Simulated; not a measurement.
# LiH− (doublet): correlated methods under varied settings

What do other methods and options give for LiH− (doublet) at this geometry, and how long do they take?

Computed with an electronic-structure code, Gaussian basis. Level: the settings change from run to run.

18 further runs of the same task are left out: 8 for a known fault of the program, 4 that didn't finish, 6 set aside as unsound or not needed. Runs told in other sessions of the task aren't counted.

**1. The system**

The geometry is a PBE0/def2-TZVPD stationary point (not a proven minimum).

2 atoms, charge -1, spin multiplicity 2.

Atoms are counted from 1 here; the program's logs count them from 0.

Bond lengths: Li1–H2 1.703 Å.

As a file:

```xyz
2
HLi
Li    0.0000    0.0000    0.0000
H     0.0000    0.0000    1.7034
```

**2. CCSDT(Q)/B on ROHF/def2-mTZVP**

Input file in.yaml:

```yaml
crystal:
  periodic: [false, false, false]
  atoms:
    - {symbol: Li, position_ang: [0.000000, 0.000000, 0.000000]}
    - {symbol: H, position_ang: [0.000000, 0.000000, 1.703400]}
basis:
  gaussian: {orbitals: def2-mTZVP}
total_charge: -1
magnetization: {spin_polarized: false, initial_magnetization: 1}
correlation: {method: ccsdt_q_b, electrons: all}
scf: {lower_state_search: off}
output: {forces: true}
```

Run with:

```bash
dft run in.yaml --threads 1 --pin off --events-out ev --progress --plain --max-ram 2393MiB
```

Output, cut to the lines that bear on the results:

```text
Functional definition: HF
  name "HF"
  cite "Fock, Z. Phys. 61, 126 (1930) doi:10.1007/BF01340294"
  parent pbe
[...]
179 factors; integrals over basis functions are off by at most 1.5e-7 eV
[...]
mean field -216.80809744 eV, -7.9675506231 hartree, gradient 8.5e-7 eV, S^2 0.750000; 0 other end points of the search recorded, 0 dependent functions left out
reference -216.80809744 eV, -7.9675506231 hartree; 3, 2 occupied and 8, 9 virtual orbitals, 179 factors
second order -0.70374318 eV of doubles, -0.00321124 eV of singles
cycle   1  -0.85981318 eV  change   -1.5e-1 eV  update   3.6e-2
[...]
cycle  12  -0.95403386 eV  change    1.8e-7 eV  update   2.4e-7
perturbative correction -0.00002624 eV, -0.0000009644 hartree
[...]
Total energy: -217.76215754 eV, -8.0026116853 hartree
Atom 0 at     0.000000     0.000000     0.000000 Å, force    -0.000000     0.000000    -0.175996 eV/Å
Atom 1 at     0.000000     0.000000     1.703400 Å, force     0.000000    -0.000000     0.175996 eV/Å
Dipole moment:     0.000000    -0.000000    -0.267128 e Å
Checks for a lower state left out: starts, cluster_reference, orbital_swaps, neighbouring_geometries, increment
```

It took 2.9 s on 1 thread of Arm Neoverse V1, shared host.

From the report: correlation -0.9541 eV; T1 0.021; largest double amplitude 0.09.

**3. BCCD on UHF/cc-pVTZ**

Input file in.yaml:

```yaml
crystal:
  periodic: [false, false, false]
  atoms:
    - {symbol: Li, position_ang: [0.000000, 0.000000, 0.000000]}
    - {symbol: H, position_ang: [0.000000, 0.000000, 1.703400]}
basis:
  gaussian: {orbitals: cc-pVTZ}
total_charge: -1
magnetization: {spin_polarized: true, initial_magnetization: 1}
correlation: {method: bccd, electrons: outside_noble_gas}
```

Launched as before.

Output, cut to the lines that bear on the results:

```text
Functional definition: HF
  name "HF"
  cite "Fock, Z. Phys. 61, 126 (1930) doi:10.1007/BF01340294"
  parent pbe
[...]
237 factors; integrals over basis functions are off by at most 1.5e-3 eV
[...]
mean field -217.44114961 eV, -7.9908148612 hartree, gradient 5.4e-6 eV, S^2 0.750471; 8 other end points of the search recorded, 0 dependent functions left out
determinant -217.44114961 eV, -7.9908148612 hartree, with singles and doubles -218.50367401 eV, -8.0298619129 hartree
determinant -216.40892736 eV, -7.9528813932 hartree, with singles and doubles -217.51510881 eV, -7.9935328118 hartree
determinant -215.28823487 eV, -7.9116967040 hartree, with singles and doubles -216.39461526 eV, -7.9523554334 hartree
determinant -214.16312950 eV, -7.8703498440 hartree, with singles and doubles -214.69269202 eV, -7.8898109077 hartree
determinant -214.15867806 eV, -7.8701862567 hartree, with singles and doubles -214.53704873 eV, -7.8840911224 hartree
determinant -213.95465116 eV, -7.8626884064 hartree, with singles and doubles -215.12568037 eV, -7.9057229362 hartree
1 core orbitals not correlated: weight in the atoms' cores, before any rotation towards them, 1.000 or more for the frozen orbitals, at most 0.000 for the correlated occupied ones
reference -217.44114961 eV, -7.9908148612 hartree; 2, 1 occupied and 41, 42 virtual orbitals, 237 factors
second order -0.77286515 eV of doubles, -0.00000000 eV of singles
cycle   1  -1.01790780 eV  change   -5.5e-2 eV  update   1.5e-2
[...]
cycle  10  -1.02269557 eV  change    9.8e-7 eV  update   2.9e-6
Total energy: -218.46384518 eV, -8.0283982302 hartree
```

It took 0.84 s on 1 thread of Arm Neoverse V1, shared host.

From the report: ⟨S²⟩ of the determinant 0.750 (pure doublet: 0.75); correlation -1.0227 eV; largest double amplitude 0.05.

**4. CCSD(T) on UHF/STO-3G**

Input file in.yaml:

```yaml
crystal:
  periodic: [false, false, false]
  atoms:
    - {symbol: Li, position_ang: [0.000000, 0.000000, 0.000000]}
    - {symbol: H, position_ang: [0.000000, 0.000000, 1.703400]}
basis:
  gaussian: {orbitals: STO-3G}
total_charge: -1
magnetization: {spin_polarized: true, initial_magnetization: 1}
correlation: {method: ccsd_t, electrons: all}
output: {forces: true}
```

Same command.

Output, cut to the lines that bear on the results:

```text
Functional definition: HF
  name "HF"
  cite "Fock, Z. Phys. 61, 126 (1930) doi:10.1007/BF01340294"
  parent pbe
[...]
69 factors; integrals over basis functions are off by at most 1.7e-3 eV
[...]
mean field -211.74033213 eV, -7.7813136829 hartree, gradient 1.0e-6 eV, S^2 0.751110; 4 other end points of the search recorded, 0 dependent functions left out
determinant -211.74033213 eV, -7.7813136829 hartree, with singles and doubles -212.35124040 eV, -7.8037641479 hartree
determinant -209.52486577 eV, -7.6998967958 hartree, with singles and doubles -210.16258544 eV, -7.7233325615 hartree
reference -211.74033213 eV, -7.7813136829 hartree; 3, 2 occupied and 3, 4 virtual orbitals, 69 factors
second order -0.36670881 eV of doubles, -0.00000000 eV of singles
cycle   1  -0.61107005 eV  change   -1.6e-4 eV  update   1.9e-4
[...]
cycle   7  -0.61127538 eV  change   -2.7e-8 eV  update   3.1e-7
perturbative correction -0.00797934 eV, -0.0002932355 hartree
[...]
Total energy: -212.35958685 eV, -7.8040708742 hartree
Atom 0 at     0.000000     0.000000     0.000000 Å, force     0.000000    -0.000000     0.823595 eV/Å
Atom 1 at     0.000000     0.000000     1.703400 Å, force     0.000000     0.000000    -0.823595 eV/Å
Dipole moment:    -0.000000     0.000000     0.237796 e Å
```

Wall time 0.24 s (1 thread of Arm Neoverse V1, shared host).

From the report: ⟨S²⟩ of the determinant 0.751 (pure doublet: 0.75); correlation -0.6193 eV; T1 0.014; largest double amplitude 0.12.

**5. BCCD(T) on UHF/aug-cc-pVDZ**

Input file in.yaml:

```yaml
crystal:
  periodic: [false, false, false]
  atoms:
    - {symbol: Li, position_ang: [0.000000, 0.000000, 0.000000]}
    - {symbol: H, position_ang: [0.000000, 0.000000, 1.703400]}
basis:
  gaussian: {orbitals: aug-cc-pVDZ}
total_charge: -1
magnetization: {spin_polarized: true, initial_magnetization: 1}
correlation: {method: bccd_t, electrons: valence}
```

The command is unchanged.

Output, cut to the lines that bear on the results:

```text
Functional definition: HF
  name "HF"
  cite "Fock, Z. Phys. 61, 126 (1930) doi:10.1007/BF01340294"
  parent pbe
[...]
281 factors; integrals over basis functions are off by at most 2.3e-4 eV
[...]
mean field -217.53094211 eV, -7.9941146747 hartree, gradient 2.6e-6 eV, S^2 0.750438; 18 other end points of the search recorded, 0 dependent functions left out
determinant -217.53094211 eV, -7.9941146747 hartree, with singles and doubles -218.57272592 eV, -8.0323995238 hartree
determinant -216.90949766 eV, -7.9712770124 hartree, with singles and doubles -217.92504358 eV, -8.0085976366 hartree
determinant -216.72528082 eV, -7.9645071684 hartree, with singles and doubles -217.75167927 eV, -8.0022266157 hartree
determinant -216.41080696 eV, -7.9529504674 hartree, with singles and doubles -217.45890066 eV, -7.9914672005 hartree
[...]
determinant -216.41080696 eV, -7.9529504674 hartree, with singles and doubles -217.44867780 eV, -7.9910915173 hartree
determinant -215.92752053 eV, -7.9351900184 hartree, with singles and doubles -217.02891127 eV, -7.9756653818 hartree
determinant -214.79630174 eV, -7.8936184947 hartree, with singles and doubles -214.96574935 eV, -7.8998455795 hartree
determinant -214.76477479 eV, -7.8924599007 hartree, with singles and doubles -214.91906866 eV, -7.8981300958 hartree
determinant -214.51094355 eV, -7.8831317747 hartree, with singles and doubles -215.51411055 eV, -7.9199974818 hartree
reference -217.53094211 eV, -7.9941146747 hartree; 3, 2 occupied and 29, 30 virtual orbitals, 281 factors
second order -0.75672002 eV of doubles, -0.00000000 eV of singles
cycle   1  -1.02853330 eV  change   -4.9e-5 eV  update   1.2e-3
[...]
cycle   8  -1.02838582 eV  change   -1.2e-6 eV  update   4.8e-6
perturbative correction -0.00730217 eV, -0.0002683497 hartree
Total energy: -218.56663010 eV, -8.0321755063 hartree
```

It took 1.6 s on 1 thread of Arm Neoverse V1, shared host.

From the report: ⟨S²⟩ of the determinant 0.750 (pure doublet: 0.75); correlation -1.0357 eV; largest double amplitude 0.05.

**6. BCCD(T)/STO-3G**

Input file in.yaml:

```yaml
crystal:
  periodic: [false, false, false]
  atoms:
    - {symbol: Li, position_ang: [0.000000, 0.000000, 0.000000]}
    - {symbol: H, position_ang: [0.000000, 0.000000, 1.703400]}
basis:
  gaussian: {orbitals: STO-3G, fitting: {mean_field: def2-universal-jkfit}}
total_charge: -1
magnetization: {spin_polarized: false, initial_magnetization: 1}
hamiltonian: {xc: {name: r2SCAN}}
correlation: {method: bccd_t, electrons: valence}
scf: {lower_state_search: light}
```

Same command.

Output, cut to the lines that bear on the results:

```text
Functional definition: r2SCAN
  name "r2SCAN"
  cite "Furness, Kaplan, Ning, Perdew & Sun, J. Phys. Chem. Lett. 11, 8208 (2020) doi:10.1021/acs.jpclett.0c02405"
  cite "Furness, Kaplan, Ning, Perdew & Sun, J. Phys. Chem. Lett. 11, 9248 (2020) doi:10.1021/acs.jpclett.0c03077"
  parent r2scan
[...]
69 factors; integrals over basis functions are off by at most 6.7e-3 eV
[...]
mean field -214.25604492 eV, -7.8737644230 hartree, gradient 5.6e-6 eV, S^2 0.750000; 0 other end points of the search recorded, 0 dependent functions left out
[...]
reference -211.71218308 eV, -7.7802792247 hartree; 3, 2 occupied and 3, 4 virtual orbitals, 69 factors
second order -0.37893177 eV of doubles, -0.02154515 eV of singles
cycle   1  -0.54119233 eV  change   -1.4e-1 eV  update   4.0e-2
[...]
cycle  10  -0.64175802 eV  change    3.1e-6 eV  update   1.2e-6
perturbative correction -0.00783997 eV, -0.0002881136 hartree
Total energy: -212.36178108 eV, -7.8041515106 hartree
```

Wall time 0.75 s (1 thread of Arm Neoverse V1, shared host).

From the report: correlation -0.6496 eV; largest double amplitude 0.12.

**7. MRCISD+Q(3,2)/6-31G***

Input file in.yaml:

```yaml
crystal:
  periodic: [false, false, false]
  atoms:
    - {symbol: Li, position_ang: [0.000000, 0.000000, 0.000000]}
    - {symbol: H, position_ang: [0.000000, 0.000000, 1.703400]}
basis:
  gaussian: {orbitals: "6-31G*"}
total_charge: -1
magnetization: {spin_polarized: false, initial_magnetization: 1}
correlation: {method: fic_mrcisd_q, electrons: outside_noble_gas, active_space: {window: {electrons: 3, orbitals: 2}}}
```

Same command.

Output, cut to the lines that bear on the results:

```text
Functional definition: HF
  name "HF"
  cite "Fock, Z. Phys. 61, 126 (1930) doi:10.1007/BF01340294"
  parent pbe
[...]
173 factors; integrals over basis functions are off by at most 3.0e-4 eV
[...]
mean field -217.06364815 eV, -7.9769419387 hartree, gradient 9.6e-7 eV, S^2 0.750000; 2 other end points of the search recorded, 0 dependent functions left out
reference -217.06364815 eV, -7.9769419387 hartree; 3, 2 occupied and 14, 15 virtual orbitals, 173 factors
state -217.06364815 eV, -7.9769419387 hartree
contracted CI cycle   1: correlation 0.00000000 eV, 0.0000000000 hartree, residual 4.59e0 eV
contracted CI cycle   2: correlation -0.56582839 eV, -0.0207938098 hartree, residual 1.02e0 eV
contracted CI cycle   3: correlation -0.60420076 eV, -0.0222039683 hartree, residual 3.16e-1 eV
contracted CI cycle   4: correlation -0.60866193 eV, -0.0223679133 hartree, residual 8.48e-2 eV
contracted CI cycle   5: correlation -0.60897754 eV, -0.0223795116 hartree, residual 3.12e-2 eV
contracted CI cycle   6: correlation -0.60901319 eV, -0.0223808218 hartree, residual 1.07e-2 eV
contracted CI cycle   7: correlation -0.60901758 eV, -0.0223809834 hartree, residual 3.02e-3 eV
contracted CI cycle   8: correlation -0.60901795 eV, -0.0223809969 hartree, residual 9.60e-4 eV
contracted CI cycle   9: correlation -0.60901799 eV, -0.0223809984 hartree, residual 2.68e-4 eV
state -217.06364815 eV, -7.9769419387 hartree; corrected -217.68989111 eV, -7.9999559427 hartree
Total energy: -217.68989111 eV, -7.9999559427 hartree
```

It took 0.15 s on 1 thread of Arm Neoverse V1, shared host.

From the report: 2 determinants; active occupations 2.00, 1.00.

**8. CCSD on ROHF/pcseg-2**

Input file in.yaml:

```yaml
crystal:
  periodic: [false, false, false]
  atoms:
    - {symbol: Li, position_ang: [0.000000, 0.000000, 0.000000]}
    - {symbol: H, position_ang: [0.000000, 0.000000, 1.703400]}
basis:
  gaussian: {orbitals: pcseg-2}
total_charge: -1
magnetization: {spin_polarized: false, initial_magnetization: 1}
correlation: {method: ccsd, electrons: outside_noble_gas, diis_vectors: 2}
```

Launched as before.

Output, cut to the lines that bear on the results:

```text
Functional definition: HF
  name "HF"
  cite "Fock, Z. Phys. 61, 126 (1930) doi:10.1007/BF01340294"
  parent pbe
[...]
232 factors; integrals over basis functions are off by at most 8.5e-4 eV
[...]
mean field -217.37083717 eV, -7.9882309267 hartree, gradient 9.1e-7 eV, S^2 0.750000; 4 other end points of the search recorded, 0 dependent functions left out
[...]
determinant -217.37083717 eV, -7.9882309267 hartree, with singles and doubles -218.34427385 eV, -8.0240040651 hartree
determinant -215.79948796 eV, -7.9304849082 hartree, with singles and doubles -216.87519748 eV, -7.9700165040 hartree
determinant -214.56439897 eV, -7.8850962253 hartree, with singles and doubles -215.61362597 eV, -7.9236546064 hartree
1 core orbitals not correlated: weight in the atoms' cores, before any rotation towards them, 1.000 or more for the frozen orbitals, at most 0.000 for the correlated occupied ones
reference -217.37083717 eV, -7.9882309267 hartree; 2, 1 occupied and 26, 27 virtual orbitals, 232 factors
second order -0.70951861 eV of doubles, -0.00033391 eV of singles
cycle   1  -0.93461319 eV  change   -5.5e-2 eV  update   1.5e-2
[...]
cycle  12  -0.94182034 eV  change    8.0e-7 eV  update   2.3e-6
Total energy: -218.31265751 eV, -8.0228421859 hartree
```

Wall time 0.33 s (1 thread of Arm Neoverse V1, shared host).

From the report: correlation -0.9418 eV; T1 0.015; largest double amplitude 0.05.

**9. BCCD on ROHF/cc-pVDZ**

Input file in.yaml:

```yaml
crystal:
  periodic: [false, false, false]
  atoms:
    - {symbol: Li, position_ang: [0.000000, 0.000000, 0.000000]}
    - {symbol: H, position_ang: [0.000000, 0.000000, 1.703400]}
basis:
  gaussian: {orbitals: cc-pVDZ}
total_charge: -1
magnetization: {spin_polarized: false, initial_magnetization: 1}
correlation: {method: bccd, electrons: outside_noble_gas}
scf: {lower_state_search: off}
```

Same command.

Output, cut to the lines that bear on the results:

```text
Functional definition: HF
  name "HF"
  cite "Fock, Z. Phys. 61, 126 (1930) doi:10.1007/BF01340294"
  parent pbe
[...]
172 factors; integrals over basis functions are off by at most 6.6e-4 eV
[...]
mean field -217.31183429 eV, -7.9860626109 hartree, gradient 5.2e-7 eV, S^2 0.750000; 0 other end points of the search recorded, 0 dependent functions left out
1 core orbitals not correlated: weight in the atoms' cores, before any rotation towards them, 1.000 or more for the frozen orbitals, at most 0.000 for the correlated occupied ones
reference -217.31183429 eV, -7.9860626109 hartree; 2, 1 occupied and 16, 17 virtual orbitals, 172 factors
second order -0.63343343 eV of doubles, -0.00039034 eV of singles
cycle   1  -0.79461066 eV  change   -1.6e-1 eV  update   3.8e-2
[...]
cycle  11  -0.87409362 eV  change   -9.9e-7 eV  update   2.0e-6
Total energy: -218.18592791 eV, -8.0181849589 hartree
Checks for a lower state left out: stability, starts, cluster_reference, orbital_swaps, neighbouring_geometries, increment
```

Wall time 0.21 s (1 thread of Arm Neoverse V1, shared host).

From the report: correlation -0.8741 eV; largest double amplitude 0.06.

**10. HF (ROHF)/cc-pVDZ**

Edit in.yaml of step 9 so:

```diff
@@ -9,3 +9,3 @@
 magnetization: {spin_polarized: false, initial_magnetization: 1}
-correlation: {method: bccd, electrons: outside_noble_gas}
-scf: {lower_state_search: off}
+hamiltonian: {xc: hf}
+output: {orbitals: {seedname: orbitals}}
```

The command is unchanged.

Output:

```text
Functional definition: HF
  name "HF"
  cite "Fock, Z. Phys. 61, 126 (1930) doi:10.1007/BF01340294"
  parent pbe
  exchange = exact_x
  correlation = 0
204 factors; their error is unknown
mean field evaluation 1: about -216.9961 eV, gradient 3.1e0 eV
mean field evaluation 2: about -217.2704 eV, gradient 1.2e0 eV
mean field evaluation 4: about -217.3126 eV, gradient 2.1e-1 eV
mean field evaluation 8: about -217.3118 eV, gradient 2.6e-4 eV
mean field evaluation 16: about -217.2618 eV, gradient 8.9e-1 eV
mean field evaluation 32: about -217.3118 eV, gradient 1.0e-5 eV
mean field -217.31182347 eV, -7.9860622131 hartree, gradient 1.0e-5 eV, S^2 0.750000; 0 other end points of the search recorded, 0 dependent functions left out
reference -217.31182347 eV, -7.9860622131 hartree; 3, 2 occupied and 16, 17 virtual orbitals, 204 factors
Total energy: -217.31182347 eV, -7.9860622131 hartree
```

Run time: 0.06 s. Hardware: 1 thread of Arm Neoverse V1, shared host.

**11. The runs in one table**

```tsv
level	correlated	functions	energy (eV)	time
CCSDT(Q)/B on ROHF/def2-mTZVP	all	11	-217.7622	2.9 s
BCCD on UHF/cc-pVTZ	outside noble gas	44	-218.4638	0.84 s
CCSD(T) on UHF/STO-3G	all	6	-212.3596	0.24 s
BCCD(T) on UHF/aug-cc-pVDZ	valence	32	-218.5666	1.6 s
BCCD(T)/STO-3G (on r2SCAN orbitals)	valence	6	-212.3618	0.75 s
MRCISD+Q(3,2)/6-31G*	outside noble gas	17	-217.6899	0.15 s
CCSD on ROHF/pcseg-2	outside noble gas	29	-218.3127	0.33 s
BCCD on ROHF/cc-pVDZ	outside noble gas	19	-218.1859	0.21 s
HF (ROHF)/cc-pVDZ		19	-217.3118	0.06 s
```

**12. Results**

| quantity | value |
| --- | --- |
| runs | 9 |
| quickest | HF (ROHF)/cc-pVDZ, 0.06 s |
| slowest | CCSDT(Q)/B on ROHF/def2-mTZVP, 2.9 s |

In words: Total energies in different bases, with other cores or another treatment of relativity can't be set against each other. CCSDT(Q)/B on ROHF/def2-mTZVP took 48 times as long as HF (ROHF)/cc-pVDZ; the jobs differ in more than the method.

The anion's highest level is positive in at least one run, so there the basis alone may hold the extra electron.
